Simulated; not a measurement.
**BNH (quartet): B2PLYP, RPA-PBE over a scan of the scale of all distances, cc-pVDZ**

Aim: run BNH (quartet) with these functionals over a scan of the scale of all distances, and hold them against the top wave-function level at the same points.

Method: cc-pVDZ, all electrons in the functionals, frozen cores in the correlation of double hybrids and RPA; program: unnamed code, Gaussian basis.

Plan: B2PLYP, RPA-PBE, at 0.885; 1.000; 1.126; 1.285; 1.476; 1.749; 1.970; 2.421.

13 further runs of the same task are left out: 1 for a mislabelled method, 10 that didn't finish, 2 set aside as unsound or not needed.

## 1. The geometry

The geometry derives from a PBE0/def2-TZVP stationary point (not a proven minimum). All distances are scaled together.

3 atoms, charge 0, spin multiplicity 4.

Atoms are counted from 1 here; the program's logs count them from 0.

Bond lengths: B1–N2 1.465 Å, N2–H3 1.030 Å. Angles: B1–N2–H3 111.7°.

No dispersion term is added.

The geometry shown and the zero of energy belong to the point 1.000. The yardstick, UCCSDT(Q), and other wave-function levels (R restricted, U unrestricted, valence and pair active spaces) come from earlier runs.

## 2. B2PLYP, 0.885

in.yaml reads:

```yaml
crystal:
  periodic: [false, false, false]
  atoms:
    - {symbol: B, position_ang: [0.000000, 0.070580, 0.764441]}
    - {symbol: N, position_ang: [0.000000, -0.104091, -0.520315]}
    - {symbol: H, position_ang: [0.000000, 0.689455, -0.968782]}
basis:
  gaussian: {orbitals: cc-pVDZ}
magnetization: {spin_polarized: true, initial_magnetization: 3}
hamiltonian: {xc: {name: B2PLYP}}
correlation: {electrons: outside_noble_gas}
```

On the command line:

```bash
$ dft run in.yaml --threads 1 --pin off --events-out ev --progress --plain --max-ram 2393MiB
```

Log:

```text
Functional definition: B2PLYP
  name "B2PLYP"
  cite "Grimme, J. Chem. Phys. 124, 034108 (2006) doi:10.1063/1.2148954"
  cite "Becke, Phys. Rev. A 38, 3098 (1988) doi:10.1103/PhysRevA.38.3098"
  cite "Lee, Yang & Parr, Phys. Rev. B 37, 785 (1988) doi:10.1103/PhysRevB.37.785"
  parameter a = 0.53
  parameter c = 0.27
  exchange = (1 - a)*b88_x + a*exact_x
  correlation = (1 - c)*lyp_c + c*(mp2_os + mp2_ss)
311 factors; integrals over basis functions are off by at most 1.2e-3 eV
mean field evaluation 1: about -2169.5062 eV, gradient 1.6e1 eV
mean field evaluation 2: about -2169.5060 eV, gradient 1.6e1 eV
mean field evaluation 4: about -2170.8059 eV, gradient 1.9e0 eV
mean field evaluation 8: about -2170.8479 eV, gradient 4.6e-2 eV
mean field evaluation 16: about -2170.8479 eV, gradient 4.7e-6 eV
mean field evaluation 32: about -2170.8479 eV, gradient 2.4e-2 eV
mean field -2170.85373801 eV, -79.7774034144 hartree, gradient 1.6e-6 eV, S^2 3.753821; 6 other end points of the search recorded, 0 dependent functions left out
2 core orbitals not correlated: weight in the atoms' cores, before any rotation towards them, 1.000 or more for the frozen orbitals, at most 0.000 for the correlated occupied ones
reference -2170.85384311 eV, -79.7774072767 hartree; 6, 3 occupied and 25, 28 virtual orbitals, 311 factors
second order -5.32801904 eV of doubles, -0.00000000 eV of singles
Total energy: -2172.29240825 eV, -79.8302735705 hartree
```

It took 1.7 s on 1 thread of Arm Neoverse V1, shared host.

From the report: ⟨S²⟩ of the determinant 3.754 (pure quartet: 3.75).

## 3. B2PLYP, 1.000

in.yaml reads:

```yaml
crystal:
  periodic: [false, false, false]
  atoms:
    - {symbol: B, position_ang: [0.000000, 0.079752, 0.863775]}
    - {symbol: N, position_ang: [0.000000, -0.117617, -0.587927]}
    - {symbol: H, position_ang: [0.000000, 0.779045, -1.094669]}
basis:
  gaussian: {orbitals: cc-pVDZ}
magnetization: {spin_polarized: true, initial_magnetization: 3}
hamiltonian: {xc: {name: B2PLYP}}
correlation: {electrons: outside_noble_gas}
```

Same command.

Log, shortened:

```text
Functional definition: B2PLYP
  name "B2PLYP"
  cite "Grimme, J. Chem. Phys. 124, 034108 (2006) doi:10.1063/1.2148954"
  cite "Becke, Phys. Rev. A 38, 3098 (1988) doi:10.1103/PhysRevA.38.3098"
  cite "Lee, Yang & Parr, Phys. Rev. B 37, 785 (1988) doi:10.1103/PhysRevB.37.785"
[...]
313 factors; integrals over basis functions are off by at most 1.1e-3 eV
[...]
mean field -2171.86443386 eV, -79.8145458019 hartree, gradient 6.2e-6 eV, S^2 3.754216; 4 other end points of the search recorded, 0 dependent functions left out
2 core orbitals not correlated: weight in the atoms' cores, before any rotation towards them, 1.000 or more for the frozen orbitals, at most 0.000 for the correlated occupied ones
reference -2171.86454369 eV, -79.8145498379 hartree; 6, 3 occupied and 25, 28 virtual orbitals, 313 factors
second order -5.64664907 eV of doubles, -0.00000000 eV of singles
Total energy: -2173.38913894 eV, -79.8705776799 hartree
```

It took 1.6 s on 1 thread of Arm Neoverse V1, shared host.

From the report: ⟨S²⟩ of the determinant 3.754 (pure quartet: 3.75).

## 4. B2PLYP, 1.126

in.yaml reads:

```yaml
crystal:
  periodic: [false, false, false]
  atoms:
    - {symbol: B, position_ang: [0.000000, 0.089801, 0.972611]}
    - {symbol: N, position_ang: [0.000000, -0.132437, -0.662006]}
    - {symbol: H, position_ang: [0.000000, 0.877205, -1.232597]}
basis:
  gaussian: {orbitals: cc-pVDZ}
magnetization: {spin_polarized: true, initial_magnetization: 3}
hamiltonian: {xc: {name: B2PLYP}}
correlation: {electrons: outside_noble_gas}
```

Launched as before.

Log, shortened:

```text
Functional definition: B2PLYP
  name "B2PLYP"
  cite "Grimme, J. Chem. Phys. 124, 034108 (2006) doi:10.1063/1.2148954"
  cite "Becke, Phys. Rev. A 38, 3098 (1988) doi:10.1103/PhysRevA.38.3098"
  cite "Lee, Yang & Parr, Phys. Rev. B 37, 785 (1988) doi:10.1103/PhysRevB.37.785"
[...]
315 factors; integrals over basis functions are off by at most 7.2e-4 eV
[...]
mean field -2171.27319844 eV, -79.7928183007 hartree, gradient 1.7e-6 eV, S^2 3.759153; 4 other end points of the search recorded, 0 dependent functions left out
2 core orbitals not correlated: weight in the atoms' cores, before any rotation towards them, 1.000 or more for the frozen orbitals, at most 0.000 for the correlated occupied ones
reference -2171.27330685 eV, -79.7928222848 hartree; 6, 3 occupied and 25, 28 virtual orbitals, 315 factors
second order -6.00036216 eV of doubles, -0.00000000 eV of singles
Total energy: -2172.89340463 eV, -79.8523597802 hartree
```

Run time: 1.4 s. Hardware: 1 thread of Arm Neoverse V1, shared host.

From the report: ⟨S²⟩ of the determinant 3.759 (pure quartet: 3.75).

From 1.000: +47.8 kJ/mol.

## 5. B2PLYP, 1.285

in.yaml reads:

```yaml
crystal:
  periodic: [false, false, false]
  atoms:
    - {symbol: B, position_ang: [0.000000, 0.102481, 1.109951]}
    - {symbol: N, position_ang: [0.000000, -0.151138, -0.755486]}
    - {symbol: H, position_ang: [0.000000, 1.001073, -1.406649]}
basis:
  gaussian: {orbitals: cc-pVDZ}
magnetization: {spin_polarized: true, initial_magnetization: 3}
hamiltonian: {xc: {name: B2PLYP}}
correlation: {electrons: outside_noble_gas}
```

Same command.

Log, shortened:

```text
Functional definition: B2PLYP
  name "B2PLYP"
  cite "Grimme, J. Chem. Phys. 124, 034108 (2006) doi:10.1063/1.2148954"
  cite "Becke, Phys. Rev. A 38, 3098 (1988) doi:10.1103/PhysRevA.38.3098"
  cite "Lee, Yang & Parr, Phys. Rev. B 37, 785 (1988) doi:10.1103/PhysRevB.37.785"
[...]
315 factors; integrals over basis functions are off by at most 1.2e-3 eV
[...]
mean field -2169.88382324 eV, -79.7417597041 hartree, gradient 7.5e-6 eV, S^2 3.793153; 2 other end points of the search recorded, 0 dependent functions left out
2 core orbitals not correlated: weight in the atoms' cores, before any rotation towards them, 1.000 or more for the frozen orbitals, at most 0.000 for the correlated occupied ones
reference -2169.88393023 eV, -79.7417636359 hartree; 6, 3 occupied and 25, 28 virtual orbitals, 315 factors
second order -6.15717215 eV of doubles, -0.00000000 eV of singles
Total energy: -2171.54636671 eV, -79.8028570497 hartree
```

It took 1.3 s on 1 thread of Arm Neoverse V1, shared host.

From the report: ⟨S²⟩ of the determinant 3.793 (pure quartet: 3.75).

From 1.000: +177.8 kJ/mol.

## 6. B2PLYP, 1.476

in.yaml reads:

```yaml
crystal:
  periodic: [false, false, false]
  atoms:
    - {symbol: B, position_ang: [0.000000, 0.117714, 1.274932]}
    - {symbol: N, position_ang: [0.000000, -0.173603, -0.867780]}
    - {symbol: H, position_ang: [0.000000, 1.149870, -1.615731]}
basis:
  gaussian: {orbitals: cc-pVDZ}
magnetization: {spin_polarized: true, initial_magnetization: 3}
hamiltonian: {xc: {name: B2PLYP}}
correlation: {electrons: outside_noble_gas}
```

Same command.

Log, shortened:

```text
Functional definition: B2PLYP
  name "B2PLYP"
  cite "Grimme, J. Chem. Phys. 124, 034108 (2006) doi:10.1063/1.2148954"
  cite "Becke, Phys. Rev. A 38, 3098 (1988) doi:10.1103/PhysRevA.38.3098"
  cite "Lee, Yang & Parr, Phys. Rev. B 37, 785 (1988) doi:10.1103/PhysRevB.37.785"
[...]
316 factors; integrals over basis functions are off by at most 8.7e-4 eV
[...]
mean field -2168.58754165 eV, -79.6941222341 hartree, gradient 3.6e-6 eV, S^2 3.912607; 7 other end points of the search recorded, 0 dependent functions left out
2 core orbitals not correlated: weight in the atoms' cores, before any rotation towards them, 1.000 or more for the frozen orbitals, at most 0.000 for the correlated occupied ones
reference -2168.58765575 eV, -79.6941264272 hartree; 6, 3 occupied and 25, 28 virtual orbitals, 316 factors
second order -5.58419393 eV of doubles, -0.00000000 eV of singles
Total energy: -2170.09538811 eV, -79.7495345695 hartree
```

Run time: 2.6 s. Hardware: 1 thread of Arm Neoverse V1, shared host.

From the report: ⟨S²⟩ of the determinant 3.913 (pure quartet: 3.75).

From 1.000: +317.8 kJ/mol.

## 7. B2PLYP, 1.749

in.yaml reads:

```yaml
crystal:
  periodic: [false, false, false]
  atoms:
    - {symbol: B, position_ang: [0.000000, 0.139486, 1.510743]}
    - {symbol: N, position_ang: [0.000000, -0.205712, -1.028284]}
    - {symbol: H, position_ang: [0.000000, 1.362549, -1.914576]}
basis:
  gaussian: {orbitals: cc-pVDZ}
magnetization: {spin_polarized: true, initial_magnetization: 3}
hamiltonian: {xc: {name: B2PLYP}}
correlation: {electrons: outside_noble_gas}
```

Same command.

Log, shortened:

```text
Functional definition: B2PLYP
  name "B2PLYP"
  cite "Grimme, J. Chem. Phys. 124, 034108 (2006) doi:10.1063/1.2148954"
  cite "Becke, Phys. Rev. A 38, 3098 (1988) doi:10.1103/PhysRevA.38.3098"
  cite "Lee, Yang & Parr, Phys. Rev. B 37, 785 (1988) doi:10.1103/PhysRevB.37.785"
[...]
313 factors; integrals over basis functions are off by at most 1.7e-3 eV
[...]
mean field -2167.70564020 eV, -79.6617129536 hartree, gradient 2.6e-6 eV, S^2 4.336623; 9 other end points of the search recorded, 0 dependent functions left out
2 core orbitals not correlated: weight in the atoms' cores, before any rotation towards them, 1.000 or more for the frozen orbitals, at most 0.000 for the correlated occupied ones
reference -2167.70576933 eV, -79.6617176991 hartree; 6, 3 occupied and 25, 28 virtual orbitals, 313 factors
second order -4.36638787 eV of doubles, -0.00000000 eV of singles
Total energy: -2168.88469405 eV, -79.7050423837 hartree
```

It took 8 s on 1 thread of Arm Neoverse V1, shared host.

From the report: ⟨S²⟩ of the determinant 4.337 (pure quartet: 3.75). The determinant is far from a pure spin state, so its energy mixes those of several spin states (harmless only where they are near-degenerate, as at dissociation).

From 1.000: +434.6 kJ/mol.

## 8. B2PLYP, 1.970

in.yaml reads:

```yaml
crystal:
  periodic: [false, false, false]
  atoms:
    - {symbol: B, position_ang: [0.000000, 0.157111, 1.701637]}
    - {symbol: N, position_ang: [0.000000, -0.231706, -1.158216]}
    - {symbol: H, position_ang: [0.000000, 1.534718, -2.156497]}
basis:
  gaussian: {orbitals: cc-pVDZ}
magnetization: {spin_polarized: true, initial_magnetization: 3}
hamiltonian: {xc: {name: B2PLYP}}
correlation: {electrons: outside_noble_gas}
```

Same command.

Log, shortened:

```text
Functional definition: B2PLYP
  name "B2PLYP"
  cite "Grimme, J. Chem. Phys. 124, 034108 (2006) doi:10.1063/1.2148954"
  cite "Becke, Phys. Rev. A 38, 3098 (1988) doi:10.1103/PhysRevA.38.3098"
  cite "Lee, Yang & Parr, Phys. Rev. B 37, 785 (1988) doi:10.1103/PhysRevB.37.785"
[...]
313 factors; integrals over basis functions are off by at most 8.6e-4 eV
[...]
mean field -2167.44238255 eV, -79.6520384136 hartree, gradient 3.1e-12 eV, S^2 4.542583; 10 other end points of the search recorded, 0 dependent functions left out
2 core orbitals not correlated: weight in the atoms' cores, before any rotation towards them, 1.000 or more for the frozen orbitals, at most 0.000 for the correlated occupied ones
reference -2167.44252017 eV, -79.6520434709 hartree; 6, 3 occupied and 25, 28 virtual orbitals, 313 factors
second order -3.92899871 eV of doubles, -0.00000000 eV of singles
Total energy: -2168.50334982 eV, -79.6910282416 hartree
```

Run time: 16 s. Hardware: 1 thread of Arm Neoverse V1, shared host.

From the report: ⟨S²⟩ of the determinant 4.543 (pure quartet: 3.75). The determinant is far from a pure spin state, so its energy mixes those of several spin states (harmless only where they are near-degenerate, as at dissociation).

From 1.000: +471.4 kJ/mol.

## 9. B2PLYP, 2.421

in.yaml reads:

```yaml
crystal:
  periodic: [false, false, false]
  atoms:
    - {symbol: B, position_ang: [0.000000, 0.193079, 2.091200]}
    - {symbol: N, position_ang: [0.000000, -0.284751, -1.423371]}
    - {symbol: H, position_ang: [0.000000, 1.886068, -2.650193]}
basis:
  gaussian: {orbitals: cc-pVDZ}
magnetization: {spin_polarized: true, initial_magnetization: 3}
hamiltonian: {xc: {name: B2PLYP}}
correlation: {electrons: outside_noble_gas}
```

The command is unchanged.

Log, shortened:

```text
Functional definition: B2PLYP
  name "B2PLYP"
  cite "Grimme, J. Chem. Phys. 124, 034108 (2006) doi:10.1063/1.2148954"
  cite "Becke, Phys. Rev. A 38, 3098 (1988) doi:10.1103/PhysRevA.38.3098"
  cite "Lee, Yang & Parr, Phys. Rev. B 37, 785 (1988) doi:10.1103/PhysRevB.37.785"
[...]
314 factors; integrals over basis functions are off by at most 6.4e-4 eV
[...]
mean field -2167.25361765 eV, -79.6451014314 hartree, gradient 2.6e-10 eV, S^2 4.703614; 9 other end points of the search recorded, 0 dependent functions left out
2 core orbitals not correlated: weight in the atoms' cores, before any rotation towards them, 1.000 or more for the frozen orbitals, at most 0.000 for the correlated occupied ones
reference -2167.25376647 eV, -79.6451069005 hartree; 6, 3 occupied and 25, 28 virtual orbitals, 314 factors
second order -3.66484051 eV of doubles, -0.00000000 eV of singles
Total energy: -2168.24327341 eV, -79.6814706098 hartree
```

Run time: 12 s. Hardware: 1 thread of Arm Neoverse V1, shared host.

From the report: ⟨S²⟩ of the determinant 4.704 (pure quartet: 3.75). The determinant is far from a pure spin state, so its energy mixes those of several spin states (harmless only where they are near-degenerate, as at dissociation).

From 1.000: +496.5 kJ/mol.

[end of part 1 of 2]
